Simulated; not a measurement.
PtS2 (CdI2 type): measured values beside static-lattice DFT from the program (plane waves, PAW), each functional on its own relaxed cell.

Basis and source of the measured values:
- a, c: temperature not stated; as given in Torbjörn Björkman, The Journal of Chemical Physics (2014), arXiv:1406.2436
- gap: bulk, cited; temperature not stated; as given in Two-dimensional noble-metal chalcogenides and phosphochalcogenides, Angew. Chem. Int. Ed. (2020), anie201914886, PMC7463173
- ΔH_f: room temperature; 298 K; as given in Yubo Zhang, Daniil A. Kitchaev, Julia Yang et al., npj Computational Materials (2018), doi:10.1038/s41524-018-0065-z

```json
[
 {"quantity": "a (Å)", "measured": "___", "PBE": "3.577", "PBE+D3(BJ)": "3.583", "r²SCAN": "3.548", "r²SCAN+D4": "3.551"},
 {"quantity": "c (Å)", "measured": "___", "PBE": "6.488", "PBE+D3(BJ)": "4.668", "r²SCAN": "5.613", "r²SCAN+D4": "5.203"},
 {"quantity": "gap (eV)", "measured": "___", "PBE": "1.47", "PBE+D3(BJ)": "0.00", "r²SCAN": "1.23", "r²SCAN+D4": "0.87"},
 {"quantity": "ΔH_f (eV/atom)", "measured": "___", "PBE": "-0.38", "PBE+D3(BJ)": "-0.39", "r²SCAN": "-0.45", "r²SCAN+D4": "-0.46"}
]
```

Question: What belongs in the gaps?

Answer: 
- a (Å), measured: 3.542
- c (Å), measured: 5.036
- gap (eV), measured: 0.70
- ΔH_f (eV/atom), measured: -0.38

A length over 15 % off may mean another phase or state, or a fault of the measured value.

Where the basis is not the static lattice, differences also hold thermal and zero-point effects, which the calculations leave out.

Relaxed far from the usual cell of the phase: PtS2, CdI2 type with PBE. Weakly bound layers, chains or molecules computed without a dispersion correction, so cells and soft constants are ill determined: PtS2, CdI2 type with PBE; PtS2, CdI2 type with r²SCAN. All cells were relaxed under the symmetry of their starts (and spin orders); stability against distortions was not tested throughout. Rows with no word on spin ran without spin polarisation. Spin–orbit coupling is left out wherever it is not named.

Potentials: the later of the program's two PAW sets.

The program is a plane-wave DFT code.

Formation energies count from the lowest solids of the elements computed at the same level, not from gases.
